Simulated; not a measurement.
**Question.** MoS2 in space group P6_3/mmc (No. 194; Mo on 2c, S on 4f) is relaxed with LDA (plane waves, PAW). What lattice parameters of the conventional cell result?

**Answer.** a = 3.122 Å, c = 12.078 Å.

**Question.** Give the free coordinates with the occupied sites.

**Answer.** In one choice of origin and axes:

```json
[
 {"atom": "Mo", "site": "2c", "symmetry": "-6m2", "x": "0.3333", "y": "0.6667", "z": "0.2500"},
 {"atom": "S", "site": "4f", "symmetry": "3m.", "x": "0.6667", "y": "0.3333", "z": "0.1213"}
]
```

**Question.** Is it a metal or does it have a gap at this level?

**Answer.** A gap of 0.71 eV, indirect.

Measured, for comparison: gap (eV) 1.23 [bulk 2H; room temperature; as given in Carlos M. O. Bastos, Rafael Besse, Juarez L. F. Da Silva et al., Physical Review Materials (2019), arXiv:1903.08112] against 0.71 (no spin–orbit coupling); a (Å) 3.160 [room temperature; 300 K; as given in arXiv:1605.07067] against 3.122; c (Å) 12.294 [room temperature; 300 K; as given in arXiv:1605.07067] against 12.078. The calculation is for a static lattice.

The LDA relaxation kept the symmetry of its start; phonons on a q-mesh show no instability. No spin polarisation was allowed. A crystal of weakly bound layers computed without a dispersion correction: the cell and the soft elastic constants depend strongly on that. Spin–orbit coupling is left out wherever it is not named.

Potentials: the later of the program's two PAW sets.
